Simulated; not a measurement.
# Computed properties of BAs

BAs:
```cif
data_AsB
_chemical_formula_sum 'B1 As1'
_space_group_name_H-M_alt 'P 1'
_space_group_IT_number 1
_cell_length_a 3.40071
_cell_length_b 3.40071
_cell_length_c 3.40071
_cell_angle_alpha 60.000
_cell_angle_beta 60.000
_cell_angle_gamma 60.000
loop_
_space_group_symop_operation_xyz
  'x, y, z'
loop_
_atom_site_label
_atom_site_type_symbol
_atom_site_fract_x
_atom_site_fract_y
_atom_site_fract_z
_atom_site_occupancy
B1 B 0.75000 0.75000 0.75000 1
As1 As 0.00000 0.00000 0.00000 1
```

Space group F-43m (No. 216), zinc blende; conventional cell a = 4.809 Å, b = 4.809 Å, c = 4.809 Å, α = 90.00°, β = 90.00°, γ = 90.00°.

Method: PBE (plane waves, PAW). Structure relaxed to zero pressure with the same functional. Other levels are named where they apply.

Cell and energy:

```yaml
volume_per_atom: 13.90 Å³
density: 5.12 g/cm³
Formation energy from the elements (no fitted shifts): -0.026 eV/atom
```

Electronic structure:

```yaml
band_gap: 1.20 eV (indirect)
valence_band_maximum: at Γ
conduction_band_minimum: on the Γ–X line, 80 % of the way from Γ (6 equivalent valleys)
smallest_direct_gap_on_the_standard_path: 3.25 eV
electron_effective_mass: 0.22, 0.22, 1.1 mₑ (principal values)
Hole effective mass, band 1 of 3 at the edge: 0.24 along [100], 1.9 along [110], 0.57 along [111] (mₑ)
Hole effective mass, band 2 of 3 at the edge: 0.24 along [100], 0.24 along [110], 0.57 along [111] (mₑ)
Hole effective mass, band 3 of 3 at the edge: 0.21 along [100], 0.12 along [110], 0.10 along [111] (mₑ)
Gap with spin–orbit coupling: 1.14 eV
```

Mechanics:

```yaml
Bulk modulus (Birch–Murnaghan fit): 131 GPa
Pressure derivative B′: 4.1
```

Measured values beside these (the calculation is for a static lattice, so differences also hold thermal and zero-point effects unless the basis says static lattice):

| quantity | measured | PBE | basis and source |
|---|---|---|---|
| gap (eV) | 1.82 | 1.20 (1.14 with spin–orbit coupling) | indirect, absorption edge; room temperature; sources disagree; as given in Joon Sang Kang, Man Li, Huan Wu et al., Applied Physics Letters (2019), arXiv:1911.11281 |
| a (Å) | 4.777 | 4.809 | room temperature; as given in M J Lucero, T M Henderson, G E Scuseria, Journal of Physics Condensed Matter (2012), arXiv:1111.4515 |
| B₀ (GPa) | 142 | 131 | temperature not stated; as given in PMC11618452 (zinc blende boron arsenide), quoting Tian et al. |

The cell was relaxed with PBE under the symmetry of its start. The references are the lowest solids computed at this level, not always the standard phases. Scalar-relativistic: spin–orbit coupling is off unless named, which matters more the heavier the elements.

Potentials: the earlier of the program's two PAW sets.
